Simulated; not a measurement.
**Property card for Ta**

Ta:
```
Ta
1.0
   -1.64070     1.64070     1.64070
    1.64070    -1.64070     1.64070
    1.64070     1.64070    -1.64070
Ta
1
Cartesian
  0.00000   0.00000   0.00000
```

Space group Im-3m (No. 229), bcc (W type); conventional cell a = b = c = 3.281 Å, α = β = γ = 90.00°.

Method: the unnamed program at the PBEsol level (PAW). Geometry: relaxed at this level of theory. Other levels are named where they apply.

**Cell and energy**

* **Volume per atom**: 17.67 Å³
* **Density**: 17.01 g/cm³

**Electronic structure**

Electronic character: metallic (no gap)
Density of states at the Fermi level: 1.3 states/eV per atom (mean over ±0.08 eV)

**Mechanics**

* **Bulk modulus (Birch–Murnaghan fit)**: 210 GPa
* **Pressure derivative B′**: 3.9
* **Elastic constants (relaxed ions, GPa)**: C11 = 286, C12 = 168, C44 = 74.8
* **Mechanical stability**: stable (all eigenvalues of C positive)
* **Hill bulk and shear moduli**: 208 and 68.0 GPa
* **Young's modulus**: 184 GPa
* **Poisson's ratio**: 0.35
* **Debye temperature from the elastic constants**: 257 K

Measured values beside these (the calculation is for a static lattice, so differences also hold thermal and zero-point effects unless the basis says static lattice):

```tsv
quantity	measured	PBEsol	basis and source
a (Å)	3.299	3.281	static lattice; 0 K; static lattice: zero-point anharmonic expansion removed; as given in Daniel Mejia-Rodriguez, S. B. Trickey, Physical review. B. (2018), arXiv:1807.09216
B₀ (GPa)	198	210	static lattice; 0 K; corrected for temperature and zero-point phonon effects; as given in H. Levämäki, M. P. J. Punkkinen, K. Kokko et al., Physical Review B (2014), arXiv:1402.3671
C11 (GPa)	266	286	0 K or low temperature; 0 K; extrapolated to 0 K; zero-point effects included; as given in Rui Wang, Xiaoxiao Ma, Linfeng Zhang et al., Physical Review Materials (2022), arXiv:2209.12322
C12 (GPa)	158	168	0 K or low temperature; 0 K; extrapolated to 0 K; zero-point effects included; as given in Rui Wang, Xiaoxiao Ma, Linfeng Zhang et al., Physical Review Materials (2022), arXiv:2209.12322
C44 (GPa)	87.4	74.8	0 K or low temperature; 0 K; extrapolated to 0 K; zero-point effects included; as given in Rui Wang, Xiaoxiao Ma, Linfeng Zhang et al., Physical Review Materials (2022), arXiv:2209.12322
```

The cell was relaxed with PBEsol under the symmetry of its start. The run is not spin-polarised. As this level gives no gap, shear constants depend on the k-mesh and smearing (Fermi–Dirac, 0.1 eV here). Scalar-relativistic: spin–orbit coupling is off unless named, which matters more the heavier the elements.

Potentials: the later of the program's two PAW sets.
